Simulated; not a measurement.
Zinc-blende CuBr was calculated with rVV10 (plane waves, PAW).

Numerical settings: plane-wave cutoff 520 eV, 10×10×10 k mesh, Fermi–Dirac smearing 0.01 eV, no spin polarisation, scalar-relativistic PAW data made under PBE.

A third-order Birch–Murnaghan fit to the energies gives V0 = 23.524 Å³/atom, B0 = 46.4 GPa, B′ = 4.9.

```csv
V (Å³/atom),P (GPa)
22.114,…
22.585,…
23.055,…
23.526,0.00
23.996,-0.88
24.467,-1.66
24.937,…
```

Problem. Estimate the withheld pressures from this fit; the answers are the runs' own values.

Solution. 
- 22.114, P (GPa): 3.34
- 22.585, P (GPa): 2.09
- 23.055, P (GPa): 0.98
- 24.937, P (GPa): -2.35

The formula P = (3/2) B0 (x^(7/3) − x^(5/3)) [1 + (3/4)(B′ − 4)(x^(2/3) − 1)] with x = V0/V meets the computed pressures within 0.01 GPa when these rounded values are put in.

Measured, for comparison: bulk modulus 36.6 GPa (temperature not stated, not corrected to a static lattice; as tabulated in Gopakumar et al. (2017), arXiv:1612.07068); equilibrium volume per atom 22.86 Å³/atom (low temperature, extrapolated to low temperature; as tabulated in arXiv:1206.3780). Computed (rounded) less measured: bulk modulus +27 %, equilibrium volume per atom +2.9 %.
